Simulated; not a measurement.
Here is the system:

CdO:
```
CELL_PARAMETERS angstrom
      0.00000     2.34511     2.34511
      2.34511     0.00000     2.34511
      2.34511     2.34511     0.00000
ATOMIC_POSITIONS crystal
  O  0.00000 0.00000 0.00000
  Cd 0.50000 0.50000 0.50000
```

This is the PBEsol-relaxed structure.

Problem. All from plane-wave PAW PBEsol, unless another level is named. Give the Young's modulus.

Solution. 131 GPa.

Problem. And the elastic constants (relaxed ions, GPa)?

Solution. C11 = 213, C12 = 112, C44 = 47.1.

Space group Fm-3m (rock salt). Symmetry was held in the PBEsol relaxation. The volume moved by 19 % from the start of the relaxation. The measured gap is 0.84 eV (lower of two indirect gaps; 0 K or low temperature; 100 K; as given in E. Menéndez-Proupin, G. Gutiérrez, E. Palmero et al., Physical Review B (2004), arXiv:cond-mat/0405700), which this level misses. As this level gives no gap, shear constants depend on the k-mesh and smearing (Fermi–Dirac, 0.1 eV here).

Potentials: the later of the program's two PAW sets.
